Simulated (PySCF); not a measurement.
# UTPSS/def2-TZVP run of BCl2 (SMILES Cl[B]Cl)

What is the energy change on altering one bond length of BCl2 at UTPSS/def2-TZVP? Input form: a Python script.

The results are computed with PySCF 2.14.0.

2 further runs of the same task are left out: 2 set aside as unsound or not needed. Runs told in other sessions of the task aren't counted.

### 1 The molecule

BCl2 has 3 atoms, charge 0, and is taken as a doublet. SMILES: `Cl[B]Cl`. Geometry: relaxed at PBE0-D4/def2-TZVP.

Bond lengths: Cl1–B2 1.720 Å, B2–Cl3 1.720 Å. Angles: Cl1–B2–Cl3 125.4°.

### 2 The energy at UTPSS/def2-TZVP

File geometry.xyz:

```xyz
3
BCl2
Cl     0.371500    -1.525600     0.030000
B     -0.463900    -0.050300    -0.256900
Cl     0.081500     1.511100     0.213700
```

File run.py:

```python
# Cl[B]Cl
from pyscf import gto, dft

mol = gto.M(
    atom='geometry.xyz',
    max_memory=1860,
    spin=1,
    basis='def2-tzvp',
    verbose=4,
)

mf = dft.UKS(mol)
mf.xc = 'tpss'
mf.conv_tol = 1e-10
mf.grids.level = 5
mf.kernel()
if not mf.converged:
    mf = mf.newton().run(mf.mo_coeff, mf.mo_occ)

etot = mf.e_tot
print('E(%s) = %.9f' % ('TPSS', etot))
```

Launch:

```
$ OMP_NUM_THREADS=1 python run.py
```

The program printed:

```text
PySCF version 2.14.0

[INPUT] num. atoms = 3
[INPUT] num. electrons = 39
[INPUT] charge = 0
[INPUT] spin (= nelec alpha-beta = 2S) = 1
[INPUT] symmetry False subgroup None
[INPUT] Mole.unit = angstrom
[INPUT] Symbol           X                Y                Z      unit          X                Y                Z       unit  Magmom
[INPUT]  1 Cl     0.371500000000  -1.525600000000   0.030000000000 AA    0.702033255276  -2.882966175636   0.056691783737 Bohr   0.0
[INPUT]  2 B     -0.463900000000  -0.050300000000  -0.256900000000 AA   -0.876643949186  -0.095053224066  -0.485470641401 Bohr   0.0
[INPUT]  3 Cl     0.081500000000   1.511100000000   0.213700000000 AA    0.154012679152   2.855565146830   0.403834472820 Bohr   0.0

nuclear repulsion = 102.359078510122
number of shells = 37
number of NR pGTOs = 172
number of NR cGTOs = 105
basis = def2-tzvp
ecp = {}

******** <class 'pyscf.dft.uks.UKS'> ********
method = UKS
initial guess = minao
damping factor = 0
level_shift factor = 0
DIIS = <class 'pyscf.scf.diis.CDIIS'>
diis_start_cycle = 1
diis_space = 8
diis_damp = 0
SCF conv_tol = 1e-10
SCF conv_tol_grad = None
SCF max_cycles = 50
direct_scf = True
direct_scf_tol = 1e-13
number electrons alpha = 20  beta = 19
XC library pyscf.dft.libxc version 7.0.0
    S. Lehtola, C. Steigemann, M. J.T. Oliveira, and M. A.L. Marques.,  SoftwareX 7, 1–5 (2018)
XC functionals = tpss
    J. Tao, J. P. Perdew, V. N. Staroverov, and G. E. Scuseria.,  Phys. Rev. Lett. 91, 146401 (2003)
    J. Tao, J. P. Perdew, V. N. Staroverov, and G. E. Scuseria.,  Phys. Rev. Lett. 91, 146401 (2003)
radial grids:
    Treutler-Ahlrichs [JCP 102, 346 (1995); DOI:10.1063/1.469408] (M4) radial grids

becke partition: Becke, JCP 88, 2547 (1988); DOI:10.1063/1.454033
pruning grids: <function nwchem_prune>
grids dens level: 5
symmetrized grids: False
atomic radii adjust function: <function treutler_atomic_radii_adjust>
small_rho_cutoff = 0
Set gradient conv threshold to 1e-05
tot grids = 129256
init E= -945.620387603897
[... the frontier-level lines of each cycle are left out ...]


cycle= 1 E= -945.324489730678  delta_E= 0.296  |g|= 0.142  |ddm|= 1.29
cycle= 2 E= -945.323051251307  delta_E= 0.00144  |g|= 0.157  |ddm|= 0.334
cycle= 3 E= -945.334454980123  delta_E= -0.0114  |g|= 0.0554  |ddm|= 0.154
cycle= 4 E= -945.335835256733  delta_E= -0.00138  |g|= 0.0216  |ddm|= 0.0585
cycle= 5 E= -945.336094768308  delta_E= -0.00026  |g|= 0.0031  |ddm|= 0.0174
cycle= 6 E= -945.336100977942  delta_E= -6.21e-06  |g|= 0.000879  |ddm|= 0.00439
cycle= 7 E= -945.336101401879  delta_E= -4.24e-07  |g|= 0.00022  |ddm|= 0.00075
cycle= 8 E= -945.336101443067  delta_E= -4.12e-08  |g|= 4.32e-05  |ddm|= 0.000297
cycle= 9 E= -945.336101444923  delta_E= -1.86e-09  |g|= 1.08e-05  |ddm|= 8.59e-05
cycle= 10 E= -945.336101445018  delta_E= -9.5e-11  |g|= 3.16e-06  |ddm|= 1.92e-05
Extra cycle  E= -945.336101445006  delta_E= 1.27e-11  |g|= 5.18e-06  |ddm|= 7.36e-06
converged SCF energy = -945.336101445006  <S^2> = 0.75369052  2S+1 = 2.0036871
E(TPSS) = -945.336101445
```

Run time: 47 s. Hardware: 1 thread of Arm Neoverse V1, shared host; peak memory 0.58 GiB.

### 3 The distorted shape

File mol.xyz:

```xyz
3

Cl     0.098814    -2.306260    -0.205288
B     -0.736586    -0.830960    -0.492188
Cl     0.081500     1.511100     0.213700
```

File input.py:

```python
from pyscf import gto, dft

system = gto.Mole()
system.atom = 'mol.xyz'
system.basis = 'def2-tzvp'
system.verbose = 3
system.spin = 1
system.max_memory = 1860
system.build()

myscf = dft.UKS(system, xc='tpss')
myscf.grids.level = 5
myscf.conv_tol = 1e-10
myscf.kernel()
if not myscf.converged:
    myscf = myscf.newton().run(myscf.mo_coeff, myscf.mo_occ)

energy = myscf.e_tot
print('E(%s) = %.9f' % ('TPSS', energy))
```

Launch:

```
$ OMP_NUM_THREADS=1 python input.py
```

The program printed:

```text
WARN: HOMO -0.219411407281918 >= LUMO -0.219411407281914

converged SCF energy = -945.254443824773  <S^2> = 0.7683301  2S+1 = 2.0182469
E(TPSS) = -945.254443825
```

Run time: 65 s. Hardware: 1 thread of Arm Neoverse V1, shared host; peak memory 0.58 GiB.

### 4 What came out

Level: UTPSS/def2-TZVP.

| quantity | value |
| --- | --- |
| first shape: total energy | -945.33610 Eh |
| first shape: dipole moment | 0.37 D |
| first shape: HOMO energy (highest over α and β) | -5.32 eV |
| first shape: LUMO energy (lowest over α and β) | -2.88 eV |
| first shape: ⟨S²⟩ | 0.754 |
| distorted shape: total energy | -945.25444 Eh |
| distorted shape: dipole moment | 4.10 D |
| distorted shape: HOMO energy (highest over α and β) | -6.88 eV |
| distorted shape: LUMO energy (lowest over α and β) | -5.16 eV |
| distorted shape: ⟨S²⟩ | 0.768 |
| energy change with the B2–Cl3 bond stretched from 1.720 to 2.579 Å | 2.222 eV |

With the B2–Cl3 bond stretched from 1.720 to 2.579 Å the energy rises by 2.22 eV (214 kJ/mol). The first shape isn't relaxed at this level, so the change isn't measured from a minimum. Mulliken charges (first shape) run from -0.06 on Cl1 to +0.12 on B2; they depend strongly on the basis. Mulliken charges (distorted shape) run from -0.28 on Cl3 to +0.23 on B2.
